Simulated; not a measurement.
ZnTe (zinc blende, F-43m), DFT-PBE with PAW potentials, all energies at zero smearing, with the estimated change up to a 700 eV cutoff added, with one set of potentials and settings (totals compare only within such a set). Cell of 2 atoms (1 Zn, 1 Te): -10300.027 eV.

| element | reference phase | E (eV/atom) |
|---|---|---|
| Zn | C2/m, 3 atoms in the cell | -3319.0322 |
| Te | P3_221, 3 atoms in the cell | -6980.0553 |

Formation energy per atom, worked out: (-10300.027 − 1×(-3319.0322) − 1×(-6980.0553))/2 = -0.470 eV/atom (-45 kJ per mol of atoms), at 0 K, without zero-point energy or fitted corrections.

Measured, for comparison: ΔH_f (eV/atom) -0.61 [room temperature; 298 K; as given in Yubo Zhang, Daniil A. Kitchaev, Julia Yang et al., npj Computational Materials (2018), doi:10.1038/s41524-018-0065-z] against -0.47. The calculation is for a static lattice.

The PBE relaxation kept the symmetry of its start. The references are the lowest solids computed at this level, not always the standard phases. Spin–orbit coupling is left out wherever it is not named.

Potentials: the earlier of the program's two PAW sets.
